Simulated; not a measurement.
In DFT-r²SCAN+D4 with PAW potentials, Ta in the bcc (W type) structure (Im-3m) relaxes to a = 3.301 Å.

Electronic character: metallic (no gap).

Measured, for comparison: a (Å) 3.299 [static lattice; 0 K; as given in Daniel Mejia-Rodriguez, S. B. Trickey, Physical review. B. (2018), arXiv:1807.09216] against 3.301. The calculation is for a static lattice.

Symmetry was held in the r²SCAN+D4 relaxation. No spin polarisation was allowed. The pairwise dispersion correction was not fitted to metals. Scalar-relativistic: spin–orbit coupling is off unless named, which matters more the heavier the elements.

Potentials: the later of the program's two PAW sets.
